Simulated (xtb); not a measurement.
xtb input (GFN2-xTB):

```bash
xtb mol.xyz --gfn 2 --sp --chrg 1 --uhf 1
```
mol.xyz:
```
5

C      0.00394345     0.00524516     0.76725426
Cl    -0.01752138     1.48253369    -0.22626440
Cl     0.01529894    -1.48548974    -0.20614288
H     -0.89039947    -0.00050138     1.37837936
H      0.90452024     0.01928333     1.36901878
```

Output:

```
-----------------------------------------------------------
     |                   =====================                   |
     |                           x T B                           |
     |                   =====================                   |
     |                         S. Grimme                         |
     |          Mulliken Center for Theoretical Chemistry        |
     |                    University of Bonn                     |
      -----------------------------------------------------------

   xtb is free software: you can redistribute it and/or modify it under
   the terms of the GNU Lesser General Public License as published by
   the Free Software Foundation, either version 3 of the License, or
   (at your option) any later version.

   xtb is distributed in the hope that it will be useful,
   but WITHOUT ANY WARRANTY; without even the implied warranty of
   MERCHANTABILITY or FITNESS FOR A PARTICULAR PURPOSE.  See the
   GNU Lesser General Public License for more details.

   Cite this work as:
   * C. Bannwarth, E. Caldeweyher, S. Ehlert, A. Hansen, P. Pracht,
     J. Seibert, S. Spicher, S. Grimme, WIREs Comput. Mol. Sci., 2020, 11,
     e01493. DOI: 10.1002/wcms.1493

   for GFN2-xTB:
   * C. Bannwarth, S. Ehlert and S. Grimme., J. Chem. Theory Comput., 2019,
     15, 1652-1671. DOI: 10.1021/acs.jctc.8b01176
   for GFN1-xTB:
   * S. Grimme, C. Bannwarth, P. Shushkov, J. Chem. Theory Comput., 2017,
     13, 1989-2009. DOI: 10.1021/acs.jctc.7b00118
   for GFN0-xTB:
   * P. Pracht, E. Caldeweyher, S. Ehlert, S. Grimme, ChemRxiv, 2019, preprint.
     DOI: 10.26434/chemrxiv.8326202.v1
   for GFN-FF:
   * S. Spicher and S. Grimme, Angew. Chem. Int. Ed., 2020, 59, 15665-15673.
     DOI: 10.1002/anie.202004239

   for ALPB and GBSA implicit solvation:
   * S. Ehlert, M. Stahn, S. Spicher, S. Grimme, J. Chem. Theory Comput.,
     2021, 17, 4250-4261. DOI: 10.1021/acs.jctc.1c00471

   for ddCOSMO and CPCM-X implicit solvation:
   * M. Stahn, S. Ehlert, S. Grimme, J. Phys. Chem. A,
     2023, XX, XXXX-XXXX. DOI: 10.1021/acs.jpca.3c04382

   for DFT-D4:
   * E. Caldeweyher, C. Bannwarth and S. Grimme, J. Chem. Phys., 2017,
     147, 034112. DOI: 10.1063/1.4993215
   * E. Caldeweyher, S. Ehlert, A. Hansen, H. Neugebauer, S. Spicher,
     C. Bannwarth and S. Grimme, J. Chem. Phys., 2019, 150, 154122.
     DOI: 10.1063/1.5090222
   * E. Caldeweyher, J.-M. Mewes, S. Ehlert and S. Grimme, Phys. Chem. Chem. Phys.
     2020, 22, 8499-8512. DOI: 10.1039/D0CP00502A

   for sTDA-xTB:
   * S. Grimme and C. Bannwarth, J. Chem. Phys., 2016, 145, 054103.
     DOI: 10.1063/1.4959605

   in the mass-spec context:
   * V. Asgeirsson, C. Bauer and S. Grimme, Chem. Sci., 2017, 8, 4879.
[...]
             Fermi-level           -0.6109718 Eh          -16.6254 eV

 SCC (total)                   0 d,  0 h,  0 min,  0.009 sec
 SCC setup                      ...        0 min,  0.000 sec (  1.207%)
 Dispersion                     ...        0 min,  0.000 sec (  0.347%)
 classical contributions        ...        0 min,  0.000 sec (  0.168%)
 integral evaluation            ...        0 min,  0.001 sec ( 15.141%)
 iterations                     ...        0 min,  0.005 sec ( 58.541%)
 molecular gradient             ...        0 min,  0.002 sec ( 22.306%)
 printout                       ...        0 min,  0.000 sec (  2.081%)

         :::::::::::::::::::::::::::::::::::::::::::::::::::::
         ::                     SUMMARY                     ::
         :::::::::::::::::::::::::::::::::::::::::::::::::::::
         :: total energy             -11.699705609094 Eh    ::
         :: gradient norm              0.033981786667 Eh/a0 ::
         :: HOMO-LUMO gap              6.254154417053 eV    ::
         ::.................................................::
         :: SCC energy               -11.742656460483 Eh    ::
         :: -> isotropic ES            0.125530695634 Eh    ::
         :: -> anisotropic ES         -0.013603425475 Eh    ::
         :: -> anisotropic XC         -0.001493260692 Eh    ::
         :: -> dispersion             -0.001990701334 Eh    ::
         :: repulsion energy           0.042950851389 Eh    ::
         :: add. restraining           0.000000000000 Eh    ::
         :: total charge               1.000000000089 e     ::
         :::::::::::::::::::::::::::::::::::::::::::::::::::::

           -------------------------------------------------
          |                Property Printout                |
           -------------------------------------------------

    * Orbital Energies and Occupations

         #    Occupation            Energy/Eh            Energy/eV
      -------------------------------------------------------------
         1        2.0000           -1.2887163             -35.0678
         2        2.0000           -1.2848266             -34.9619
         3        2.0000           -0.8818421             -23.9961
         4        2.0000           -0.7933401             -21.5879
         5        2.0000           -0.7826331             -21.2965
         6        2.0000           -0.7789554             -21.1965
         7        2.0000           -0.6888661             -18.7450
         8        2.0000           -0.6817291             -18.5508
         9        1.9978           -0.6771152             -18.4252
        10        1.0023           -0.6655384             -18.1102 (HOMO)
        11                         -0.4357025             -11.8561 (LUMO)
        12                         -0.3922949             -10.6749
Note: The following floating-point exceptions are signalling: IEEE_UNDERFLOW_FLAG IEEE_DENORMAL
normal termination of xtb
        13                         -0.2444879              -6.6529
        14                         -0.2442097              -6.6453
        15                         -0.2413960              -6.5687
        16                         -0.2387493              -6.4967
        17                         -0.2369634              -6.4481
        18                         -0.2366455              -6.4395
        19                         -0.2364218              -6.4334
        20                         -0.2363841              -6.4323
        21                         -0.1331421              -3.6230
       ...                                ...                  ...
        24                         -0.0215246              -0.5857
      -------------------------------------------------------------
                  HL-Gap            0.2298359 Eh            6.2542 eV
             Fermi-level           -0.6109718 Eh          -16.6254 eV

     #   Z          covCN         q      C6AA      α(0)
     1   6 C        3.626     0.026    20.562     6.533
     2  17 Cl       0.980     0.240    92.292    14.697
     3  17 Cl       0.980     0.240    92.292    14.697
     4   1 H        0.925     0.247     0.889     1.474
     5   1 H        0.925     0.247     0.889     1.474

 Mol. C6AA /au·bohr⁶  :        656.526447
 Mol. C8AA /au·bohr⁸  :      24023.285567
 Mol. α(0) /au        :         38.876483

Wiberg/Mayer (AO) data.
largest (>0.10) Wiberg bond orders for each atom

 ---------------------------------------------------------------------------
     #   Z sym  total        # sym  WBO       # sym  WBO       # sym  WBO
 ---------------------------------------------------------------------------
     1   6 C    3.879 --     2 Cl   1.074     3 Cl   1.074     5 H    0.866
                             4 H    0.866
     2  17 Cl   1.516 --     1 C    1.074     3 Cl   0.378
     3  17 Cl   1.516 --     1 C    1.074     2 Cl   0.378
     4   1 H    0.935 --     1 C    0.866
     5   1 H    0.935 --     1 C    0.866
 ---------------------------------------------------------------------------

Topologies differ in total number of bonds
Writing topology from bond orders to xtbtopo.mol

molecular dipole:
                 x           y           z       tot (Debye)
 q only:        0.006       0.008       1.124
   full:        0.003       0.004       0.643       1.635
molecular quadrupole (traceless):
                xx          xy          yy          xz          yz          zz
 q only:       -2.198      -0.039       1.332       0.016      -0.003       0.866
  q+dip:       -2.941      -0.072       3.567       0.012      -0.028      -0.626
   full:       -3.013      -0.079       4.151       0.010      -0.036      -1.138

           -------------------------------------------------
          | TOTAL ENERGY              -11.699705609094 Eh   |
          | GRADIENT NORM               0.033981786667 Eh/α |
          | HOMO-LUMO GAP               6.254154417053 eV   |
           -------------------------------------------------

------------------------------------------------------------------------
------------------------------------------------------------------------
 total:
 SCF:
```
